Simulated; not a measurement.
According to DFT-PBE with PAW potentials, InSb in the zinc blende structure (F-43m) relaxes to a = 6.635 Å. In has 4 nearest neighbours from 2.87 Å (tetrahedral); Sb has 4 nearest neighbours from 2.87 Å (tetrahedral). Its formation energy from the elements is -0.13 eV/atom, with no fitted shifts.

Electronic character: no gap, with almost no states at the Fermi level (zero-gap or semimetallic).

Measured, for comparison: gap (eV) 0.26 [E0, Γ; static lattice; as given in arXiv:2302.06325] against 0.00 (no spin–orbit coupling); a (Å) 6.468 [static lattice; 0 K; as given in Daniel Mejia-Rodriguez, S. B. Trickey, Physical review. B. (2018), arXiv:1807.09216] against 6.635; ΔH_f (eV/atom) -0.16 [room temperature; 298 K; as given in Yubo Zhang, Daniil A. Kitchaev, Julia Yang et al., npj Computational Materials (2018), doi:10.1038/s41524-018-0065-z] against -0.13. The calculation is for a static lattice.

The cell was relaxed with PBE under the symmetry of its start. The references are the lowest solids computed at this level, not always the standard phases. Spin–orbit coupling is left out wherever it is not named.

Potentials: the later of the program's two PAW sets.
